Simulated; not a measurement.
NbCo$_{2}$ (cubic Laves (MgCu2 type), Fd-3m), plane-wave PAW PBEsol, all energies at zero smearing, with the estimated change up to a 700 eV cutoff added, with one set of potentials and settings (totals compare only within such a set). Cell of 6 atoms (2 Nb, 4 Co): -29364.082 eV.

| element | reference phase | E (eV/atom) |
|---|---|---|
| Nb | Im-3m, 1 atoms in the cell | -4495.4542 |
| Co | P6_3/mmc, 2 atoms in the cell, spin-polarised | -5092.9959 |

Formation energy per atom, worked out: (-29364.082 − 2×(-4495.4542) − 4×(-5092.9959))/6 = -0.198 eV/atom (-19 kJ per mol of atoms), at 0 K, without zero-point energy or fitted corrections.

Measured, for comparison: ΔH_f (eV/atom) -0.07 [room temperature; 298 K; as given in Amanda Wang, Ryan Kingsbury, Matthew McDermott et al., Scientific Reports (2021), doi:10.1038/s41598-021-94550-5] against -0.20. The calculation is for a static lattice.

The workflow started from a Materials Project entry (that database holds measured and hypothetical structures alike); the Crystallography Open Database files this formula in space group No. 227, but the cells were not matched. Its standing as an ambient phase is unchecked. Symmetry was held in the PBEsol relaxation. At this level the phase is dynamically unstable (imaginary phonons). The workflow began spin-polarised and lost its moments. The references are the lowest solids computed at this level, not always the standard phases.

Potentials: the later of the program's two PAW sets.
